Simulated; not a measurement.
**CHN: geometry optimisation, by script**

What geometry does CHN take? Aim: a geometry optimisation, for CHN, run from a script. SMILES: C#N.

All numbers are computed with the Python package of the program. Level of theory: MP2/cc-pVDZ.

### 1 Starting point

Bond lengths: C1–N2 1.160 Å, C1–H3 1.065 Å. Angles: N2–C1–H3 180.0°.

Input file chn.xyz:

```xyz
3

C    -0.03170   -0.00050    0.00000
N     1.12820    0.01690    0.00000
H    -1.09650   -0.01640    0.00000
```

### 2 The code

The input, opt_chn.py:

```python
import itertools

import dft as az
from ase.data import atomic_numbers, covalent_radii
import numpy as np

chn = az.Crystal.molecule_from_extxyz('chn.xyz')

job = chn.calculation().basis(gaussian='cc-pVDZ').correlation('mp2')
symbols = [site.symbol for site in chn.cartesian_sites]
start = np.array([site.position_ang for site in chn.cartesian_sites], dtype=float)
def progress(event):
    if event['event'] == 'relax_step':
        row = event['data']
        print(f'step {row["step"]:3d}  E = {row["lagrangian_ev"]:.6f} eV  largest force component {row["allowed_force_max_ev_ang"]:.4f} eV/A')


report = job.relax(force_tolerance=0.02).session().plan().execute(on_event=progress).report
end = np.array(report['positions_ang'])

for key in ('converged', 'free_energy_ev', 'reference_energy_ev', 'n_frozen', 'n_occupied', 'n_virtual'):
    print(f'{key:22s} {report[key]}')

radius = [covalent_radii[atomic_numbers[s]] for s in symbols]
span = lambda where, i, j: np.linalg.norm(where[i] - where[j])
bonded = [(i, j) for i, j in itertools.combinations(range(len(symbols)), 2) if min(span(start, i, j), span(end, i, j)) < 1.2 * (radius[i] + radius[j])]
print('pair        before    after (A)')
for i, j in bonded:
    print(f'{symbols[i]}{i}-{symbols[j]}{j}'.ljust(10), f'{span(start, i, j):8.4f} {span(end, i, j):8.4f}')

charges = report['charge_distribution']
dipole = np.array(charges['dipole_moment_e_ang']) * 4.803205
print('dipole (D): {:.3f} {:.3f} {:.3f}, length {:.3f}'.format(*dipole, np.linalg.norm(dipole)))
print('atom  Mulliken   Lowdin')
for symbol, m, l in zip(symbols, charges['mulliken_charges_e'], charges['lowdin_charges_e']):
    print(f'{symbol:4s} {m:9.3f} {l:8.3f}')
with open('chn_opt.xyz', 'w') as handle:
    handle.write(f'{len(symbols)}\nrelaxed CHN\n')
    handle.writelines(f'{s:2s} {x:11.6f} {y:11.6f} {z:11.6f}\n' for s, (x, y, z) in zip(symbols, end))
```

### 3 What the engine is handed

The package turns the script's settings into the engine's input:

```yaml
crystal:
  periodic: [false, false, false]
  atoms:
    - { symbol: C, position_ang: [-0.0317, -0.0005, 0.0] }
    - { symbol: "N", position_ang: [1.1282, 0.0169, 0.0] }
    - { symbol: H, position_ang: [-1.0965, -0.0164, 0.0] }
basis:
  gaussian:
    orbitals: cc-pVDZ
correlation:
  method: mp2
relax:
  f_tol: 0.02
```

### 4 The run

The run is started by

```sh
> python opt_chn.py
```

Q: Predict the main results. Wanted: total energy; dipole moment; moves of the relaxation; energy gained; last largest force component.

As calculated:

```
                    quantity          value
                total energy  -2535.2638 eV
               dipole moment         2.80 D
     moves of the relaxation              2
               energy gained       0.030 eV
last largest force component    0.0043 eV/Å
```

In words: The relaxation took 2 moves; the largest shift is 0.019 Å, of atom 2 (N). Measured dipole moment of CHN: 2.98 D (NIST CCCBDB Release 22 (SRD 101), experimental dipoles). This calculation gives 2.80 D (-5.9 %). Notes:
- The end point is the stationary point reached from this start; no frequency run checks that it is a minimum, and the basis set is modest.
- The Löwdin charges here are taken after orthogonalising the functions within each atom; they differ from plain Löwdin charges, and their signs can be unphysical.

**Sources of the measured values.**

In solid argon at 5 K, infrared absorption places the bend of HCN at 720.9 ± 0.2 cm⁻¹, the C–N stretch of the isolated molecule at 2093.1 cm⁻¹ and the C–H stretch at 3305.5 ± 0.2 cm⁻¹ [3]. Gaseous HCN formed by 193 nm photolysis of methyl cyanoformate emits near 700 cm⁻¹ (bend), 1410 cm⁻¹ (bend overtone) and 3310 cm⁻¹ (C–H stretch), bands that emerge only after spectral reconstruction [1]. The two C–H positions agree within the 12 cm⁻¹ resolution of the emission spectra. The difference in the bend is no measure of the matrix shift, as the emission band lies at the edge of the detected range and the gas-phase fundamental is roughly 710 cm⁻¹. A harmonic calculation should place the C–H stretch roughly 130 cm⁻¹ above the observed fundamental. In circumstellar gas around V4334 Sgr, low-resolution absorption features at 14.03 and 14.14 µm are assigned to the 2ν₂–ν₂ hot band of H¹²CN and the Q branch of H¹³CN [2].

For HCN in a large excess of solid NH₃, isothermal infrared kinetics between 60 and 105 K give an Arrhenius activation energy of 2.7 ± 0.4 kJ/mol for the formation of NH₄⁺CN⁻, with a prefactor of only 0.016 s⁻¹ [4]. So small a prefactor suggests an effective energy for the ice, not the barrier of an elementary gas-phase step.

Sources

[1] "Predissociation of methyl cyanoformate: The HCN and HNC channels" (2016, arXiv:1606.06230)
[2] "The infrared view of dust and molecules around V4334 Sgr (Sakurai's Object): a 20-year retrospective" (2020, arXiv:2002.00907)
[3] "Cyanides, Isocyanides, and Hydrides of Zn, Cd and Hg from Metal Atom and HCN Reactions: Matrix Infrared Spectra and Electronic Structure Calculations" (2021, doi:10.1002/cphc.202100011)
[4] "The thermal reactivity of HCN and NH3 in interstellar ice analogues" (2012, arXiv:1210.7066)

NIST CCCBDB Release 22 (SRD 101), experimental dipoles reports, for the gas of CHN: dipole moment 2.98 D.

Timing: of two timed runs behind this (inputs of 3 atoms), the shorter took 1.1 s of wall time and the longer 1.6 s, on one thread of Arm Neoverse V1. The hosts were shared, and the program was a development build.
